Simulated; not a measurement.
Computed properties of MgSiN2

MgSiN$_{2}$:
```yaml
crystal:
  lattice:
    - [5.23569, 0.00000, 0.00000]
    - [0.00000, 6.40927, 0.00000]
    - [0.00000, 0.00000, 4.95077]
  atoms:
    - { symbol: N, position: [0.04932, 0.09608, 0.34755] }
    - { symbol: N, position: [0.95068, 0.90392, 0.84755] }
    - { symbol: N, position: [0.45068, 0.59608, 0.84755] }
    - { symbol: N, position: [0.54932, 0.40392, 0.34755] }
    - { symbol: N, position: [0.10831, 0.65498, 0.40918] }
    - { symbol: N, position: [0.89169, 0.34502, 0.90918] }
    - { symbol: N, position: [0.39169, 0.15498, 0.90918] }
    - { symbol: N, position: [0.60831, 0.84502, 0.40918] }
    - { symbol: Si, position: [0.07074, 0.12548, 0.99939] }
    - { symbol: Si, position: [0.92926, 0.87452, 0.49939] }
    - { symbol: Si, position: [0.42926, 0.62548, 0.49939] }
    - { symbol: Si, position: [0.57074, 0.37452, 0.99939] }
    - { symbol: Mg, position: [0.08387, 0.62282, 0.98789] }
    - { symbol: Mg, position: [0.91613, 0.37718, 0.48789] }
    - { symbol: Mg, position: [0.41613, 0.12282, 0.48789] }
    - { symbol: Mg, position: [0.58387, 0.87718, 0.98789] }
```

Space group Pna2_1 (No. 33); conventional cell a = 5.2357 Å, b = 6.4093 Å, c = 4.9508 Å, α = β = γ = 90.00°.

Method: LDA (plane waves, PAW). Structure relaxed to zero pressure with the same functional. Other levels are named where they apply.

Cell and energy:

- Volume per atom = 10.38 Å³
- Density = 3.21 g/cm³
- Formation energy from the elements (no fitted shifts) = -1.46 eV/atom

Electronic structure:

- Band gap = 4.33 eV (indirect)
- Valence-band maximum = at T (k = 0.000, 0.500, 0.500 in fractions of the reciprocal vectors)
- Conduction-band minimum = at Γ
- Smallest direct gap on the standard path = 4.77 eV
- Electron effective mass = 0.38 mₑ (isotropic)

Mechanics:

- Bulk modulus (Birch–Murnaghan fit): 187 GPa
- Pressure derivative B′: 3.8
- Elastic constants (relaxed ions, GPa): C11 = 326, C22 = 319, C33 = 333, C12 = 156, C13 = 80.8, C23 = 122, C44 = 126, C55 = 88.3, C66 = 133
- Mechanical stability: stable (all eigenvalues of C positive)
- Hill bulk and shear moduli: 188 and 108 GPa
- Young's modulus: 272 GPa
- Poisson's ratio: 0.26
- Debye temperature from the elastic constants: 880 K
- Piezoelectric stress constants (proper, relaxed ions, C/m²): e15 = -0.47, e24 = -0.34, e31 = -0.60, e32 = -0.82, e33 = 1.53

Dielectric response:

- Electronic dielectric constant ε∞ (DFPT): 4.35 (xx), 4.28 (yy), 4.41 (zz)
- Static dielectric constant ε0 (ions relaxed, cell fixed): 8.41 (xx), 7.78 (yy), 9.57 (zz)
- Born charges (a third of the trace): N -2.56 to -2.53, Si +3.12, Mg +1.96 e

Phonons:

- Highest zone-centre frequency (without LO–TO term) = 963 cm^-1
- Zone-centre stability = no imaginary mode at Γ
- Dynamical stability on the path = stable (no imaginary branch)
- Zero-point energy = 98.1 meV/atom
- Vibrational entropy at 300 K = 11.1 J/(K·mol of atoms)

Measured values beside these (the calculation is for a static lattice, so differences also hold thermal and zero-point effects unless the basis says static lattice):

| quantity | measured | LDA | basis and source |
|---|---|---|---|
| gap (eV) | 5.60 | 4.33 | soft X-ray absorption and emission; room temperature; as given in Dangqi Fang, Journal of Applied Physics (2021), arXiv:2108.07545 |

The cell was relaxed with LDA under the symmetry of its start. Signs of piezoelectric constants follow the polarity of the cell as given. The references are the lowest solids computed at this level, not always the standard phases (solids in place of the gases).

Potentials: the later of the program's two PAW sets.
